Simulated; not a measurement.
System: chalcopyrite AgGaSe2. Method: RPBE (plane waves, PAW).

Numerical settings: plane-wave cutoff 520 eV, 8×8×8 k mesh, Fermi–Dirac smearing 0.01 eV, no spin polarisation, scalar-relativistic PAW data made under PBE.

Cell (relaxed at this level):

AgGaSe2 is modelled in the tetragonal space group I-42d (No. 122), the chalcopyrite structure, Pearson symbol tI16. Conventional cell: a = b = 6.1459 Å, c = 11.3798 Å, α = β = γ = 90.00°. Ga on 4b has 4 Se at 2.486 Å (tetrahedral). Ag on 4a has 4 Se at 2.718 Å (tetrahedral). Se on 8d has 2 Ga at 2.486 Å and 2 Ag at 2.718 Å (tetrahedral). (Neighbours: up to the widest gap in distance over summed covalent radii, below 1.35, at either atom; cation-cation and far metal-metal contacts left out.)
(The calculation used a cell of 8 atoms; values per cell refer to that cell.)

Q: Give the computed bulk modulus, band gap and pressure derivative B′ of the bulk modulus.

A: 
* **bulk modulus**: 42.6 GPa
* **band gap**: 0.28 eV
* **pressure derivative B′ of the bulk modulus**: 5.0

Measured, for comparison: band gap 1.83 eV (temperature not stated, no zero-point or thermal correction, direct or pseudo-direct at Γ; as tabulated in Ghosh et al. (2024), arXiv:2401.16805).

Note: the cell is over a tenth larger than the published one (another phase or state, or a fault of the published cell, is possible); the bulk modulus comes from volumes at which shape and atoms were relaxed.

Spin–orbit coupling is not included.

The computed numbers hold no vibrational or temperature effects.
